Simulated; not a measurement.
# Sr: computed property card

Sr:
Space group Fm-3m (No. 225); a = 5.9195 Å, b = 5.9195 Å, c = 5.9195 Å, α = 90.00°, β = 90.00°, γ = 90.00°

| atom | site | symmetry | x | y | z |
|---|---|---|---|---|---|
| Sr | 4a | m-3m | 0.0000 | 0.0000 | 0.0000 |
(The calculation used a cell of 1 atom; values per cell refer to that cell.)

Space group Fm-3m (No. 225), fcc (Cu type); conventional cell a = b = c = 5.9195 Å, α = β = γ = 90.00°.

Method: PBEsol (plane waves, PAW). Geometry: relaxed at this level of theory. Other levels are named where they apply.

Cell and energy:

| Quantity | Value |
|---|---|
| Volume per atom | 51.86 Å³ |
| Density | 2.81 g/cm³ |

Electronic structure:

| Property | Value |
|---|---|
| Electronic character | metallic (no gap) |
| Density of states at the Fermi level | 0.62 states/eV per atom (mean over ±0.08 eV) |
| Gap with spin–orbit coupling | none (metallic) |

Mechanics:

| Item | Result |
|---|---|
| Bulk modulus (Birch–Murnaghan fit) | 12.5 GPa |
| Pressure derivative B′ | 3.7 |
| Elastic constants (relaxed ions, GPa) | C11 = 15.8, C12 = 11.0, C44 = 12.4 |
| Mechanical stability | stable (all eigenvalues of C positive) |
| Hill bulk and shear moduli | 12.6 and 6.5 GPa |
| Young's modulus | 16.7 GPa |
| Poisson's ratio | 0.28 |
| Debye temperature from the elastic constants | 136 K |

Measured values beside these (the calculation is for a static lattice, so differences also hold thermal and zero-point effects unless the basis says static lattice):

```tsv
quantity	measured	PBEsol	basis and source
a (Å)	6.045	5.919	static lattice; 0 K; as given in Gábor I. Csonka, John P. Perdew, Adrienn Ruzsinszky et al., Physical Review B (2009), arXiv:0903.4037
B₀ (GPa)	12.5	12.5	static lattice; 0 K; corrected for temperature and zero-point phonon effects; as given in H. Levämäki, M. P. J. Punkkinen, K. Kokko et al., Physical Review B (2014), arXiv:1402.3671
C11 (GPa)	15.0	15.8	temperature not stated; as given in Michael J. Mehl, Dimitrios A. Papaconstantopoulos, Physical review. B, Condensed matter (1996), arXiv:mtrl-th/9602003
```

Symmetry was held in the PBEsol relaxation. As this level gives no gap, shear constants depend on the k-mesh and smearing (Fermi–Dirac, 0.1 eV here). Spin–orbit coupling is left out wherever it is not named.

Potentials: the earlier of the program's two PAW sets. The files were generated under PBE; for other functionals the program regenerates the frozen cores, and for LDA and PBEsol the local potential too.
